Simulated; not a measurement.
A calculation on rutile GeO2 returned lattice constant a 4.398 Å, lattice parameter c 2.869 Å, equilibrium volume per atom 9.25 Å³/atom.

For reference: lattice constant a 4.397 Å (measured, temperature not stated, no zero-point or thermal correction; as tabulated in Saito and Ono (2011), arXiv:1008.4998); lattice parameter c 2.862 Å (measured, room temperature, no zero-point or thermal correction; as tabulated in Hiroi (2015), arXiv:1503.02262).

**Question.** Which level of theory produced these numbers?
A. r²SCAN+rVV10
B. PBEsol
C. PBE-D3(BJ)
D. PBE

**Answer.** A, r²SCAN+rVV10

The others give: PBE-D3(BJ) 4.453 Å, 2.899 Å, 9.58 Å³/atom; PBE 4.487 Å, 2.905 Å, 9.75 Å³/atom; PBEsol 4.428 Å, 2.884 Å, 9.42 Å³/atom.

Unless a cell is named, each level is at its own relaxed cell (PBE 9.75, PBE-D3(BJ) 9.58, PBEsol 9.42, r²SCAN+rVV10 9.25 Å³/atom).

The program's density-functional and Hartree–Fock values are scalar-relativistic unless marked +SOC, with PAW data made under PBE.
